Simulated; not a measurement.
# C₃H₇NO: one molecule under many settings, part 2 of 2

Gaussian basis; the settings change from run to run. The steps go on from the part before.

## 8. PBEsol/pcseg-2

Set apart from the defaults: unrestricted orbitals, D4 dispersion.

The input, in.yaml:

```yaml
crystal:
  periodic: [false, false, false]
  atoms:
    - {symbol: C, position_ang: [-0.943810, 0.954178, -0.288557]}
    - {symbol: C, position_ang: [0.118303, -0.078179, -0.059422]}
    - {symbol: N, position_ang: [0.068178, -1.152992, -0.975587]}
    - {symbol: C, position_ang: [0.686774, -0.288259, 1.262794]}
    - {symbol: O, position_ang: [1.408375, 0.458637, 0.287850]}
    - {symbol: H, position_ang: [-0.848393, 1.378127, -1.292586]}
    - {symbol: H, position_ang: [-1.935234, 0.507118, -0.199759]}
    - {symbol: H, position_ang: [-0.845735, 1.765342, 0.431957]}
    - {symbol: H, position_ang: [0.111464, -0.818658, -1.930515]}
    - {symbol: H, position_ang: [0.830696, -1.800907, -0.829073]}
    - {symbol: H, position_ang: [0.316913, 0.280495, 2.113833]}
    - {symbol: H, position_ang: [1.109568, -1.260201, 1.513067]}
basis:
  gaussian: {orbitals: pcseg-2}
magnetization: {spin_polarized: true, initial_magnetization: 0}
hamiltonian: {xc: {name: PBEsol}, dispersion: d4}
output: {forces: true}
```

Command:

```console
$ dft run in.yaml --threads 4 --pin off --events-out ev --progress --plain --max-ram 10444MiB
```

The log of the run:

```text
Functional definition: PBEsol
  name "PBEsol"
  cite "Perdew et al., Phys. Rev. Lett. 100, 136406 (2008) doi:10.1103/PhysRevLett.100.136406"
  cite "Perdew, Burke & Ernzerhof, Phys. Rev. Lett. 77, 3865 (1996) doi:10.1103/PhysRevLett.77.3865"
  parent pbesol
  exchange = pbesol_x
  correlation = pbesol_c
1150 factors; their error is unknown
mean field evaluation 1: about -6713.9483 eV, gradient 6.0e1 eV
mean field evaluation 2: about -6686.8601 eV, gradient 9.4e1 eV
mean field evaluation 4: about -6729.2071 eV, gradient 8.1e0 eV
mean field evaluation 8: about -6729.4884 eV, gradient 2.7e-1 eV
mean field evaluation 16: about -6729.4177 eV, gradient 4.9e-4 eV
mean field -6729.41771507 eV, -247.3015396658 hartree, gradient 3.5e-6 eV, S^2 0.000000; 0 other end points of the search recorded, 0 dependent functions left out
the calculation of the forces begins
reference -6729.41776370 eV, -247.3015414527 hartree; 20, 20 occupied and 228, 228 virtual orbitals, 1150 factors
Total energy: -6729.48396446 eV, -247.3039742857 hartree
Atom 0 at    -0.943810     0.954178    -0.288557 Å, force     0.148285    -0.184203     0.039661 eV/Å
Atom 1 at     0.118303    -0.078179    -0.059422 Å, force    -0.384635    -0.040800    -0.252542 eV/Å
Atom 2 at     0.068178    -1.152992    -0.975587 Å, force    -0.322224     0.037153     0.232368 eV/Å
Atom 3 at     0.686774    -0.288259     1.262794 Å, force    -0.015510    -0.055296     0.108164 eV/Å
Atom 4 at     1.408375     0.458637     0.287850 Å, force     0.523629     0.334647    -0.096231 eV/Å
Atom 5 at    -0.848393     1.378127    -1.292586 Å, force     0.024156     0.120390    -0.285570 eV/Å
Atom 6 at    -1.935234     0.507118    -0.199759 Å, force    -0.289921    -0.114151     0.022024 eV/Å
Atom 7 at    -0.845735     1.765342     0.431957 Å, force     0.030805     0.234360     0.208501 eV/Å
Atom 8 at     0.111464    -0.818658    -1.930515 Å, force    -0.015923     0.136207    -0.428359 eV/Å
Atom 9 at     0.830696    -1.800907    -0.829073 Å, force     0.321449    -0.314022     0.077305 eV/Å
Atom 10 at     0.316913     0.280495     2.113833 Å, force    -0.142537     0.177079     0.288993 eV/Å
Atom 11 at     1.109568    -1.260201     1.513067 Å, force     0.122426    -0.331366     0.085686 eV/Å
Dipole moment:    -0.144677    -0.113944    -0.033249 e Å
```

Wall time 4 s (4 threads of Arm Neoverse V1, shared host).

Largest force 0.629 eV/Å, dipole 0.90 D, ⟨S²⟩ 0.000.

## 9. B2PLYP/pcseg-2

Set apart from the defaults: coordinates scaled by 0.92, a grid of angular degree 11.

The input, in.yaml:

```yaml
crystal:
  periodic: [false, false, false]
  atoms:
    - {symbol: C, position_ang: [-0.868305, 0.877844, -0.265473]}
    - {symbol: C, position_ang: [0.108839, -0.071925, -0.054668]}
    - {symbol: N, position_ang: [0.062724, -1.060753, -0.897540]}
    - {symbol: C, position_ang: [0.631832, -0.265198, 1.161771]}
    - {symbol: O, position_ang: [1.295705, 0.421946, 0.264822]}
    - {symbol: H, position_ang: [-0.780522, 1.267877, -1.189179]}
    - {symbol: H, position_ang: [-1.780415, 0.466549, -0.183779]}
    - {symbol: H, position_ang: [-0.778076, 1.624114, 0.397400]}
    - {symbol: H, position_ang: [0.102547, -0.753166, -1.776074]}
    - {symbol: H, position_ang: [0.764241, -1.656834, -0.762747]}
    - {symbol: H, position_ang: [0.291560, 0.258056, 1.944726]}
    - {symbol: H, position_ang: [1.020802, -1.159385, 1.392022]}
basis:
  gaussian: {orbitals: pcseg-2, final_grid: {core_spheres: 5, valence_spheres: 4, degree: 11}}
hamiltonian: {xc: {name: B2PLYP}}
output: {forces: true}
```

Same command.

The log of the run:

```text
Functional definition: B2PLYP
  name "B2PLYP"
  cite "Grimme, J. Chem. Phys. 124, 034108 (2006) doi:10.1063/1.2148954"
  cite "Becke, Phys. Rev. A 38, 3098 (1988) doi:10.1103/PhysRevA.38.3098"
  cite "Lee, Yang & Parr, Phys. Rev. B 37, 785 (1988) doi:10.1103/PhysRevB.37.785"
  parameter a = 0.53
  parameter c = 0.27
  exchange = (1 - a)*b88_x + a*exact_x
  correlation = (1 - c)*lyp_c + c*(mp2_os + mp2_ss)
1439 factors; integrals over basis functions are off by at most 1.2e-3 eV
mean field evaluation 1: about -6738.6195 eV, gradient 6.6e1 eV
mean field evaluation 2: about -6738.8741 eV, gradient 6.6e1 eV
mean field evaluation 4: about -6747.3833 eV, gradient 5.8e0 eV
mean field evaluation 8: about -6747.4548 eV, gradient 5.5e-1 eV
mean field evaluation 16: about -6747.4553 eV, gradient 8.2e-5 eV
mean field -6747.45528189 eV, -247.9644080200 hartree, gradient 9.4e-6 eV, S^2 0.000000; 0 other end points of the search recorded, 0 dependent functions left out
5 core orbitals not correlated: weight in the atoms' cores, before any rotation towards them, 1.000 or more for the frozen orbitals, at most 0.000 for the correlated occupied ones
reference -6747.45542566 eV, -247.9644133036 hartree; 15, 15 occupied and 228, 228 virtual orbitals, 1439 factors
second order -30.26992741 eV of doubles, -0.00000000 eV of singles
the calculation of the forces begins
Total energy: -6755.62830606 eV, -248.2647611186 hartree
Atom 0 at    -0.868305     0.877844    -0.265473 Å, force    -1.500170     1.293218    -0.179095 eV/Å
Atom 1 at     0.108839    -0.071925    -0.054668 Å, force    -2.543738     0.427564    -0.997347 eV/Å
Atom 2 at     0.062724    -1.060753    -0.897540 Å, force    -3.184133    -3.549268    -0.865984 eV/Å
Atom 3 at     0.631832    -0.265198     1.161771 Å, force    -0.170205    -1.749154     4.840517 eV/Å
Atom 4 at     1.295705     0.421946     0.264822 Å, force     6.977624     4.382615    -2.258567 eV/Å
Atom 5 at    -0.780522     1.267877    -1.189179 Å, force     0.336947     1.388447    -3.290708 eV/Å
Atom 6 at    -1.780415     0.466549    -0.183779 Å, force    -3.350216    -1.388956     0.267837 eV/Å
Atom 7 at    -0.778076     1.624114     0.397400 Å, force     0.223912     2.773581     2.415473 eV/Å
Atom 8 at     0.102547    -0.753166    -1.776074 Å, force    -0.043572     1.219952    -4.546071 eV/Å
Atom 9 at     0.764241    -1.656834    -0.762747 Å, force     3.252129    -3.160301     0.528388 eV/Å
Atom 10 at     0.291560     0.258056     1.944726 Å, force    -1.305235     1.769044     3.041882 eV/Å
Atom 11 at     1.020802    -1.159385     1.392022 Å, force     1.306657    -3.406741     1.043676 eV/Å
Dipole moment:    -0.115145    -0.098944    -0.021346 e Å
```

It took 9.5 s on 4 threads of Arm Neoverse V1, shared host; peak memory 0.78 GiB.

Largest force 8.544 eV/Å, dipole 0.74 D.

## 10. B2PLYP/def2-mTZVP

The input, in.yaml:

```yaml
crystal:
  periodic: [false, false, false]
  atoms:
    - {symbol: C, position_ang: [-0.943810, 0.954178, -0.288557]}
    - {symbol: C, position_ang: [0.118303, -0.078179, -0.059422]}
    - {symbol: N, position_ang: [0.068178, -1.152992, -0.975587]}
    - {symbol: C, position_ang: [0.686774, -0.288259, 1.262794]}
    - {symbol: O, position_ang: [1.408375, 0.458637, 0.287850]}
    - {symbol: H, position_ang: [-0.848393, 1.378127, -1.292586]}
    - {symbol: H, position_ang: [-1.935234, 0.507118, -0.199759]}
    - {symbol: H, position_ang: [-0.845735, 1.765342, 0.431957]}
    - {symbol: H, position_ang: [0.111464, -0.818658, -1.930515]}
    - {symbol: H, position_ang: [0.830696, -1.800907, -0.829073]}
    - {symbol: H, position_ang: [0.316913, 0.280495, 2.113833]}
    - {symbol: H, position_ang: [1.109568, -1.260201, 1.513067]}
basis:
  gaussian: {orbitals: def2-mTZVP}
hamiltonian: {xc: {name: B2PLYP}}
```

The command is unchanged.

The log of the run:

```text
Functional definition: B2PLYP
  name "B2PLYP"
  cite "Grimme, J. Chem. Phys. 124, 034108 (2006) doi:10.1063/1.2148954"
  cite "Becke, Phys. Rev. A 38, 3098 (1988) doi:10.1103/PhysRevA.38.3098"
  cite "Lee, Yang & Parr, Phys. Rev. B 37, 785 (1988) doi:10.1103/PhysRevB.37.785"
  parameter a = 0.53
  parameter c = 0.27
  exchange = (1 - a)*b88_x + a*exact_x
  correlation = (1 - c)*lyp_c + c*(mp2_os + mp2_ss)
1145 factors; integrals over basis functions are off by at most 1.2e-3 eV
mean field evaluation 1: about -6742.9776 eV, gradient 5.5e1 eV
mean field evaluation 2: about -6743.0676 eV, gradient 5.5e1 eV
mean field evaluation 4: about -6749.1535 eV, gradient 5.7e0 eV
mean field evaluation 8: about -6749.2128 eV, gradient 6.7e-1 eV
mean field evaluation 16: about -6749.2136 eV, gradient 6.9e-5 eV
mean field -6749.21364660 eV, -248.0290267314 hartree, gradient 3.1e-6 eV, S^2 0.000000; 0 other end points of the search recorded, 0 dependent functions left out
5 core orbitals not correlated: weight in the atoms' cores, before any rotation towards them, 1.000 or more for the frozen orbitals, at most 0.000 for the correlated occupied ones
reference -6749.21381324 eV, -248.0290328552 hartree; 15, 15 occupied and 101, 101 virtual orbitals, 1145 factors
second order -26.09710729 eV of doubles, -0.00000000 eV of singles
Total energy: -6756.26003221 eV, -248.2879766263 hartree
```

It took 2 s on 4 threads of Arm Neoverse V1, shared host.

## 11. All runs side by side

| level | charge | multiplicity | geometry | functions | energy (eV) | time |
| --- | --- | --- | --- | --- | --- | --- |
| PBE0-DH/cc-pVTZ-DK | 0 | 1 | relaxed | 248 | -6759.546 | 3.4 s |
| r2SCAN/aug-pcseg-2 | 0 | 1 | relaxed | 391 | -6761.867 | 100 s |
| RPBE/def2-TZVPP | 0 | 3 | relaxed | 253 | -6759.022 | 11 s |
| BLYP/def2-TZVPP | 1 | 2 | relaxed | 253 | -6752.472 | 6 s |
| RPBE/def2-mTZVPP | 0 | 1 | relaxed | 140 | -6763.708 | 4.9 s |
| PBE0-DH/def2-TZVPP | 0 | 1 | relaxed, point charge | 253 | -6756.607 | 24 s |
| PBEsol/pcseg-2 | 0 | 1 | relaxed | 248 | -6729.484 | 4 s |
| B2PLYP/pcseg-2 | 0 | 1 | scaled | 248 | -6755.628 | 9.5 s |
| B2PLYP/def2-mTZVP | 0 | 1 | relaxed | 121 | -6756.260 | 2 s |

## 12. Outcome

What follows sums up all 2 parts.

| quantity | value |
| --- | --- |
| runs | 9 |
| quickest | B2PLYP/def2-mTZVP, 2 s |
| slowest | r2SCAN/aug-pcseg-2, 100 s |
| spread of total energies, same state and geometry | 34.2 eV |
| dipole, same state and geometry | 0.90 to 0.91 D |

In words: Run time spans a factor of 50, from B2PLYP/def2-mTZVP to r2SCAN/aug-pcseg-2. The jobs differ in tasks and options as well as level. Total energies at one charge and spin differ by 34 eV between levels, so only differences within one level mean anything. At the PBE0-D4/def2-TZVP geometry and in the same state, the sound runs without point charges leave forces up to 0.63 eV/Å (r2SCAN/aug-pcseg-2), against 8.5 eV/Å where the atoms were moved.
